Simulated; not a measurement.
## Pd, first-principles data

Pd:
```xyz
1
Lattice="0.0000 1.9195 1.9195 1.9195 0.0000 1.9195 1.9195 1.9195 0.0000" Properties=species:S:1:pos:R:3 pbc="T T T"
Pd     0.0000     0.0000     0.0000
```

Space group Fm-3m (No. 225), fcc (Cu type); conventional cell a = b = c = 3.839 Å, α = β = γ = 90.00°.

Method: plane-wave PAW LDA. Geometry: relaxed at this level of theory. Other levels are named where they apply.

### Cell and energy

* **Volume per atom**: 14.14 Å³
* **Density**: 12.49 g/cm³

### Electronic structure

- Electronic character = metallic (no gap)
- Density of states at the Fermi level = 2.4 states/eV per atom (mean over ±0.08 eV)

### Mechanics

Bulk modulus (Birch–Murnaghan fit): 2270 kbar
Pressure derivative B′: 5.4
Elastic constants (relaxed ions, GPa): C11 = 275, C12 = 204, C44 = 92.6
Mechanical stability: stable (all eigenvalues of C positive)
Hill bulk and shear moduli: 228 and 63.2 GPa
Young's modulus: 173 GPa
Poisson's ratio: 0.37
Debye temperature from the elastic constants: 312 K

Measured values beside these (the calculation is for a static lattice, so differences also hold thermal and zero-point effects unless the basis says static lattice):

| quantity | measured | LDA | basis and source |
|---|---|---|---|
| a (Å) | 3.876 | 3.839 | static lattice; 0 K; static lattice: zero-point anharmonic expansion removed; as given in Daniel Mejia-Rodriguez, S. B. Trickey, Physical review. B. (2018), arXiv:1807.09216 |
| B₀ (GPa) | 195 | 227 | static lattice; 0 K; zero-point energy and finite temperature contributions removed; as given in Vázquez-Parga, Fernández-Martínez, Viñes, J. Chem. Theory Comput. (2023), doi:10.1021/acs.jctc.3c00612 |
| C11 (GPa) | 234 | 275 | 0 K or low temperature; 0 K; extrapolated to 0 K; zero-point effects included; as given in Cristiano Malica, Andrea Dal Corso, Journal of Physics Condensed Matter (2021), arXiv:2109.00459 |
| C12 (GPa) | 176 | 204 | 0 K or low temperature; 0 K; extrapolated to 0 K; zero-point effects included; as given in Cristiano Malica, Andrea Dal Corso, Journal of Physics Condensed Matter (2021), arXiv:2109.00459 |
| C44 (GPa) | 71.2 | 92.6 | 0 K or low temperature; 0 K; extrapolated to 0 K; zero-point effects included; as given in Cristiano Malica, Andrea Dal Corso, Journal of Physics Condensed Matter (2021), arXiv:2109.00459 |

Symmetry was held in the LDA relaxation. The run is not spin-polarised. As this level gives no gap, shear constants depend on the k-mesh and smearing (Fermi–Dirac, 0.1 eV here). On the denser mesh and wider smearing of the elastic run this cell carries a stress of 0.4 GPa. Scalar-relativistic: spin–orbit coupling is off unless named, which matters more the heavier the elements.

Potentials: the later of the program's two PAW sets.
